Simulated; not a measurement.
# The sulfur atom (triplet): density functionals in def2-TZVPP, part 2 of 2

Gaussian basis; def2-TZVPP, all electrons in the functionals, frozen cores in the correlation of double hybrids and RPA. The steps go on from the part before.

### 11 r2SCAN0 (unrestricted)

in.yaml reads:

```yaml
crystal:
  periodic: [false, false, false]
  atoms:
    - {symbol: S, position_ang: [0.000000, 0.000000, 0.000000]}
basis:
  gaussian: {orbitals: def2-TZVPP}
magnetization: {spin_polarized: true, initial_magnetization: 2}
hamiltonian: {xc: {name: r2SCAN0}}
```

Command:

```bash
dft run in.yaml --threads 1 --pin off --events-out ev --progress --plain --max-ram 2393MiB
```

Standard output, shortened:

```text
Functional definition: r2SCAN0
  name "r2SCAN0"
  cite "Bursch, Neugebauer, Ehlert & Grimme, J. Chem. Phys. 156, 134105 (2022) doi:10.1063/5.0086040"
  cite "Furness, Kaplan, Ning, Perdew & Sun, J. Phys. Chem. Lett. 11, 8208 (2020) doi:10.1021/acs.jpclett.0c02405"
  cite "Furness, Kaplan, Ning, Perdew & Sun, J. Phys. Chem. Lett. 11, 9248 (2020) doi:10.1021/acs.jpclett.0c03077"
  parent r2scan
[...]
315 factors; their error is unknown
[...]
mean field -10832.40326056 eV, -398.0834773589 hartree, gradient 1.1e-5 eV, S^2 2.007359; 0 other end points of the search recorded, 0 dependent functions left out
reference -10832.40326588 eV, -398.0834775545 hartree; 9, 7 occupied and 33, 35 virtual orbitals, 315 factors
Total energy: -10832.40326588 eV, -398.0834775545 hartree
```

Wall time 0.9 s (1 thread of Arm Neoverse V2, shared host).

From the report: ⟨S²⟩ of the determinant 2.007 (pure triplet: 2.00).

### 12 BHLYP (unrestricted)

Changes to in.yaml since step 11:

```diff
@@ -7,2 +7,2 @@
 magnetization: {spin_polarized: true, initial_magnetization: 2}
-hamiltonian: {xc: {name: r2SCAN0}}
+hamiltonian: {xc: {name: BHLYP}}
```

Launched as before.

Standard output:

```text
Functional definition: BHLYP
  name "BHLYP"
  cite "Becke, J. Chem. Phys. 98, 1372 (1993) doi:10.1063/1.464304"
  cite "Becke, Phys. Rev. A 38, 3098 (1988) doi:10.1103/PhysRevA.38.3098"
  cite "Lee, Yang & Parr, Phys. Rev. B 37, 785 (1988) doi:10.1103/PhysRevB.37.785"
  parameter a = 0.5
  exchange = (1 - a)*b88_x + a*exact_x
  correlation = lyp_c
335 factors; their error is unknown
mean field evaluation 1: about -10833.2871 eV, gradient 4.3e0 eV
mean field evaluation 2: about -10833.3894 eV, gradient 1.1e0 eV
mean field evaluation 4: about -10833.3994 eV, gradient 8.4e-2 eV
mean field evaluation 8: about -10833.4243 eV, gradient 1.8e-3 eV
mean field -10833.42426272 eV, -398.1209984964 hartree, gradient 4.4e-6 eV, S^2 2.005096; 0 other end points of the search recorded, 0 dependent functions left out
reference -10833.42435741 eV, -398.1210019762 hartree; 9, 7 occupied and 33, 35 virtual orbitals, 335 factors
Total energy: -10833.42435741 eV, -398.1210019762 hartree
```

Run time: 0.33 s. Hardware: 1 thread of Arm Neoverse V2, shared host.

From the report: ⟨S²⟩ of the determinant 2.005 (pure triplet: 2.00).

### 13 CAM-B3LYP (unrestricted)

Changes to in.yaml since step 12:

```diff
@@ -7,2 +7,2 @@
 magnetization: {spin_polarized: true, initial_magnetization: 2}
-hamiltonian: {xc: {name: BHLYP}}
+hamiltonian: {xc: {name: CAM-B3LYP}}
```

The command is unchanged.

Standard output, shortened:

```text
Functional definition: CAM-B3LYP
  name "CAM-B3LYP"
  cite "Yanai, Tew & Handy, Chem. Phys. Lett. 393, 51 (2004) doi:10.1016/j.cplett.2004.06.011"
  cite "Iikura, Tsuneda, Yanai & Hirao, J. Chem. Phys. 115, 3540 (2001) doi:10.1063/1.1383587"
  cite "Becke, Phys. Rev. A 38, 3098 (1988) doi:10.1103/PhysRevA.38.3098"
  cite "Lee, Yang & Parr, Phys. Rev. B 37, 785 (1988) doi:10.1103/PhysRevB.37.785"
  cite "Vosko, Wilk & Nusair, Can. J. Phys. 58, 1200 (1980) doi:10.1139/p80-159"
[...]
  # Exact exchange under (alpha + beta erf(omega r))/r, Becke's under what is left of 1/r.
[...]
296 factors; their error is unknown
45 factors; integrals over basis functions are off by at most 1.3e-4 eV
[...]
mean field -10833.58083233 eV, -398.1267523233 hartree, gradient 3.1e-5 eV, S^2 2.003773; 0 other end points of the search recorded, 0 dependent functions left out
reference -10833.58089948 eV, -398.1267547910 hartree; 9, 7 occupied and 33, 35 virtual orbitals, 296 factors
Total energy: -10833.58089948 eV, -398.1267547910 hartree
```

Wall time 0.39 s (1 thread of Arm Neoverse V2, shared host).

From the report: ⟨S²⟩ of the determinant 2.004 (pure triplet: 2.00).

### 14 wB97X-V (unrestricted)

Changes to in.yaml since step 13:

```diff
@@ -7,2 +7,2 @@
 magnetization: {spin_polarized: true, initial_magnetization: 2}
-hamiltonian: {xc: {name: CAM-B3LYP}}
+hamiltonian: {xc: {name: wB97X-V}}
```

Launched as before.

Standard output, shortened:

```text
Functional definition: wB97X-V
  name "wB97X-V"
  cite "Mardirossian & Head-Gordon, Phys. Chem. Chem. Phys. 16, 9904 (2014) doi:10.1039/C3CP54374A"
  cite "Becke, J. Chem. Phys. 107, 8554 (1997) doi:10.1063/1.475007"
  cite "Vydrov & Van Voorhis, J. Chem. Phys. 133, 244103 (2010) doi:10.1063/1.3521275"
[...]
      + integral(e_c_pw_opposite_spin*poly(b97_u_opposite, cos0, cos1)) + vv10(b, c)
291 factors; their error is unknown
45 factors; integrals over basis functions are off by at most 5.8e-5 eV
[...]
mean field -10831.44565890 eV, -398.0482861469 hartree, gradient 4.9e-5 eV, S^2 2.003552; 0 other end points of the search recorded, 0 dependent functions left out
reference -10831.44565879 eV, -398.0482861431 hartree; 9, 7 occupied and 33, 35 virtual orbitals, 291 factors
Total energy: -10831.44565879 eV, -398.0482861431 hartree
```

It took 0.99 s on 1 thread of Arm Neoverse V2, shared host.

From the report: ⟨S²⟩ of the determinant 2.004 (pure triplet: 2.00).

### 15 wB97M-V (unrestricted)

Changes to in.yaml since step 14:

```diff
@@ -7,2 +7,3 @@
 magnetization: {spin_polarized: true, initial_magnetization: 2}
-hamiltonian: {xc: {name: wB97X-V}}
+hamiltonian: {xc: {name: wB97M-V}}
+output: {orbitals: {seedname: orbitals}}
```

The command is unchanged.

Standard output, shortened:

```text
Functional definition: wB97M-V
  name "wB97M-V"
  cite "Mardirossian & Head-Gordon, J. Chem. Phys. 144, 214110 (2016) doi:10.1063/1.4952647"
  cite "Becke, J. Chem. Phys. 107, 8554 (1997) doi:10.1063/1.475007"
  cite "Vydrov & Van Voorhis, J. Chem. Phys. 133, 244103 (2010) doi:10.1063/1.3521275"
  # Of w^i u^j: cxij and so on, Table III.
[...]
  gx(w, u) = 1 - cx + cx01*u + cx10*w
  gss(w, u) = css00 + css04*u^4 + css10*w + css20*w^2 + css43*w^4*u^3
  gos(w, u) = cos00 + cos10*w + (cos20 + cos21*u)*w^2 + (cos60 + cos61*u)*w^6
[...]
      + integral(e_c_pw_mod_opposite_spin*gos(b97_w_opposite, b97_u_opposite)) + vv10(b, c)
291 factors; their error is unknown
45 factors; integrals over basis functions are off by at most 5.8e-5 eV
[...]
mean field -10832.60016643 eV, -398.0907135160 hartree, gradient 2.2e-5 eV, S^2 2.002730; 0 other end points of the search recorded, 0 dependent functions left out
reference -10832.60018891 eV, -398.0907143423 hartree; 9, 7 occupied and 33, 35 virtual orbitals, 291 factors
Total energy: -10832.60018891 eV, -398.0907143423 hartree
```

It took 0.99 s on 1 thread of Arm Neoverse V2, shared host.

From the report: ⟨S²⟩ of the determinant 2.003 (pure triplet: 2.00).

### 16 HSE06 (unrestricted)

Changes to in.yaml since step 15:

```diff
@@ -7,3 +7,2 @@
 magnetization: {spin_polarized: true, initial_magnetization: 2}
-hamiltonian: {xc: {name: wB97M-V}}
-output: {orbitals: {seedname: orbitals}}
+hamiltonian: {xc: {name: HSE06}}
```

Same command.

Standard output, shortened:

```text
Functional definition: HSE06
  name "HSE06"
  cite "Heyd, Scuseria & Ernzerhof, J. Chem. Phys. 118, 8207 (2003) doi:10.1063/1.1564060"
  cite "Krukau, Vydrov, Izmaylov & Scuseria, J. Chem. Phys. 125, 224106 (2006) doi:10.1063/1.2404663"
  cite "Heyd & Scuseria, J. Chem. Phys. 120, 7274 (2004) doi:10.1063/1.1668634"
  cite "Ernzerhof & Perdew, J. Chem. Phys. 109, 3313 (1998) doi:10.1063/1.476928"
  cite "Perdew, Burke & Ernzerhof, Phys. Rev. Lett. 77, 3865 (1996) doi:10.1103/PhysRevLett.77.3865"
  parent pbe
[...]
  # The whole range is PBE's own exchange, as in plane waves. The composition of these papers is wPBEh.
[...]
315 factors; their error is unknown
15 factors; integrals over basis functions are off by at most 1.9e-5 eV
[...]
mean field -10829.21567400 eV, -397.9663357134 hartree, gradient 8.9e-6 eV, S^2 2.004833; 0 other end points of the search recorded, 0 dependent functions left out
reference -10829.21569497 eV, -397.9663364840 hartree; 9, 7 occupied and 33, 35 virtual orbitals, 315 factors
Total energy: -10829.21569497 eV, -397.9663364840 hartree
```

Run time: 0.42 s. Hardware: 1 thread of Arm Neoverse V2, shared host.

From the report: ⟨S²⟩ of the determinant 2.005 (pure triplet: 2.00).

### 17 B2PLYP (unrestricted)

Changes to in.yaml since step 16:

```diff
@@ -7,2 +7,3 @@
 magnetization: {spin_polarized: true, initial_magnetization: 2}
-hamiltonian: {xc: {name: HSE06}}
+hamiltonian: {xc: {name: B2PLYP}}
+correlation: {electrons: outside_noble_gas}
```

Launched as before.

Standard output, shortened:

```text
Functional definition: B2PLYP
  name "B2PLYP"
  cite "Grimme, J. Chem. Phys. 124, 034108 (2006) doi:10.1063/1.2148954"
  cite "Becke, Phys. Rev. A 38, 3098 (1988) doi:10.1103/PhysRevA.38.3098"
  cite "Lee, Yang & Parr, Phys. Rev. B 37, 785 (1988) doi:10.1103/PhysRevB.37.785"
[...]
235 factors; integrals over basis functions are off by at most 1.6e-4 eV
[...]
mean field -10828.81079931 eV, -397.9514568431 hartree, gradient 1.8e-6 eV, S^2 2.006055; 0 other end points of the search recorded, 0 dependent functions left out
5 core orbitals not correlated: weight in the atoms' cores, before any rotation towards them, 1.000 or more for the frozen orbitals, at most 0.000 for the correlated occupied ones
reference -10828.81088799 eV, -397.9514601020 hartree; 4, 2 occupied and 33, 35 virtual orbitals, 235 factors
second order -3.92699643 eV of doubles, -0.00000000 eV of singles
Total energy: -10829.87117703 eV, -397.9904250054 hartree
```

It took 0.42 s on 1 thread of Arm Neoverse V2, shared host.

From the report: ⟨S²⟩ of the determinant 2.006 (pure triplet: 2.00).

### 18 PBE-QIDH (unrestricted)

Changes to in.yaml since step 17:

```diff
@@ -7,3 +7,3 @@
 magnetization: {spin_polarized: true, initial_magnetization: 2}
-hamiltonian: {xc: {name: B2PLYP}}
+hamiltonian: {xc: {name: PBE-QIDH}}
 correlation: {electrons: outside_noble_gas}
```

The command is unchanged.

Standard output, shortened:

```text
Functional definition: PBE-QIDH
  name "PBE-QIDH"
  cite "Brémond, Sancho-García, Pérez-Jiménez & Adamo, J. Chem. Phys. 141, 031101 (2014) doi:10.1063/1.4890314"
  cite "Perdew, Burke & Ernzerhof, Phys. Rev. Lett. 77, 3865 (1996) doi:10.1103/PhysRevLett.77.3865"
[...]
235 factors; integrals over basis functions are off by at most 1.6e-4 eV
[...]
mean field -10825.89922173 eV, -397.8444583405 hartree, gradient 8.5e-7 eV, S^2 2.008068; 0 other end points of the search recorded, 0 dependent functions left out
5 core orbitals not correlated: weight in the atoms' cores, before any rotation towards them, 1.000 or more for the frozen orbitals, at most 0.000 for the correlated occupied ones
reference -10825.89922822 eV, -397.8444585791 hartree; 4, 2 occupied and 33, 35 virtual orbitals, 235 factors
second order -3.61947579 eV of doubles, -0.00000000 eV of singles
Total energy: -10827.10572015 eV, -397.8887963396 hartree
```

Wall time 0.42 s (1 thread of Arm Neoverse V2, shared host).

From the report: ⟨S²⟩ of the determinant 2.008 (pure triplet: 2.00).

### 19 RPA-PBE

in.yaml reads:

```yaml
crystal:
  periodic: [false, false, false]
  atoms:
    - {symbol: S, position_ang: [0.000000, 0.000000, 0.000000]}
basis:
  gaussian: {orbitals: def2-TZVPP}
magnetization: {spin_polarized: true, initial_magnetization: 2}
hamiltonian: {xc: {name: PBE}}
correlation: {method: rpa, electrons: outside_noble_gas}
```

Launched as before.

Standard output, shortened:

```text
Functional definition: PBE
  name "PBE"
  cite "Perdew, Burke & Ernzerhof, Phys. Rev. Lett. 77, 3865 (1996) doi:10.1103/PhysRevLett.77.3865"
  parent pbe
[...]
235 factors; integrals over basis functions are off by at most 1.6e-4 eV
[...]
mean field -10828.45461983 eV, -397.9383674888 hartree, gradient 6.1e-6 eV, S^2 2.003660; 5 other end points of the search recorded, 0 dependent functions left out
5 core orbitals not correlated: weight in the atoms' cores, before any rotation towards them, 1.000 or more for the frozen orbitals, at most 0.000 for the correlated occupied ones
reference -10816.33558954 eV, -397.4930013398 hartree; 4, 2 occupied and 33, 35 virtual orbitals, 235 factors
Total energy: -10822.68878992 eV, -397.7264771476 hartree
```

Run time: 1 s. Hardware: 1 thread of Arm Neoverse V2, shared host.

From the report: ⟨S²⟩ of the determinant 2.004 (pure triplet: 2.00).

### 20 Side by side

```tsv
functional	energy (eV)	⟨S²⟩	time
SPW92	-10795.3193	2.002	0.42 s
PBE	-10828.4546	2.004	0.81 s
BLYP	-10833.2934	2.003	1.2 s
revPBE	-10831.2636	2.004	0.78 s
r2SCAN	-10832.4095	2.007	2 s
B97M-V	-10830.2913	2.005	2.6 s
PBE0	-10829.4173	2.005	0.33 s
B3LYP	-10833.7345	2.004	0.33 s
r2SCANh	-10832.4057	2.007	0.9 s
r2SCAN0	-10832.4033	2.007	0.9 s
BHLYP	-10833.4244	2.005	0.33 s
CAM-B3LYP	-10833.5809	2.004	0.39 s
wB97X-V	-10831.4457	2.004	0.99 s
wB97M-V	-10832.6002	2.003	0.99 s
HSE06	-10829.2157	2.005	0.42 s
B2PLYP	-10829.8712	2.006	0.42 s
PBE-QIDH	-10827.1057	2.008	0.42 s
RPA-PBE	-10822.6888	2.004	1 s
```

Orbital levels of the runs that wrote orbitals: PBE HOMO -6.07, LUMO -5.57 eV; PBE0 HOMO -7.37, LUMO -4.30 eV; wB97M-V HOMO -9.56, LUMO -2.25 eV.

### 21 Outcome

What follows sums up all 2 parts.

```
                quantity                      value
spread of total energies                    38.4 eV
       quickest, slowest  PBE0 0.33 s, B97M-V 2.6 s
```

What this shows: Total energies of different functionals can't be ranked; only differences within one functional count. These atomic energies are the zero for atomisation energies at the same level.
